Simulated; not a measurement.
Zinc-blende MgTe (metastable phase) was calculated with PBEsol (PAW).

Numerical settings: plane-wave cutoff 520 eV, 10×10×10 k mesh, Fermi–Dirac smearing 0.01 eV, scalar-relativistic PAW data made under PBE.

Results at a series of volumes:

```
V (Å³/atom)  E − E_lowest (meV/atom)  P (GPa)
-----------  -----------------------  -------
31.362                         15.11    2.548
32.030                          6.48    1.610
32.697                          1.57    0.764
33.364                          0.00    0.001
34.031                          1.45   -0.687
34.699                          5.63   -1.307
35.366                         12.26   -1.868
```

Q: What bulk modulus B0 and pressure derivative B′ does a third-order Birch–Murnaghan fit give?

A: V0 = 33.365 Å³/atom, B0 = 36.2 GPa, B′ = 4.2 (fit to the energies at full precision).

Measured, for comparison: equilibrium volume per atom 33.08 Å³/atom (room temperature, no zero-point or thermal correction, from epitaxial CdTe/MgTe superlattices; as tabulated in Lucero et al. (2012), arXiv:1111.4515). Computed less measured: equilibrium volume per atom +0.9 %.

Spin–orbit coupling is not included.

The computed numbers hold no vibrational or temperature effects.
